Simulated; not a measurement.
**Question.** ZrB2 in space group P6/mmm (No. 191; Zr on 1a, B on 2d) is relaxed with plane-wave PAW PBE. What lattice parameters of the conventional cell result?

**Answer.** a = 3.171 Å, c = 3.542 Å.

**Question.** Is it a metal or does it have a gap at this level?

**Answer.** No gap at this level.

Measured, for comparison: a (Å) 3.170 [room temperature; as given in Yanhui Zhang, Alessandro Lunghi, Stefano Sanvito, Acta Materialia (2020), arXiv:1911.03307] against 3.171; c (Å) 3.532 [room temperature; as given in Yanhui Zhang, Alessandro Lunghi, Stefano Sanvito, Acta Materialia (2020), arXiv:1911.03307] against 3.542. The calculation is for a static lattice.

The PBE relaxation kept the symmetry of its start. The run is not spin-polarised. Scalar-relativistic: spin–orbit coupling is off unless named, which matters more the heavier the elements.

Potentials: the later of the program's two PAW sets.
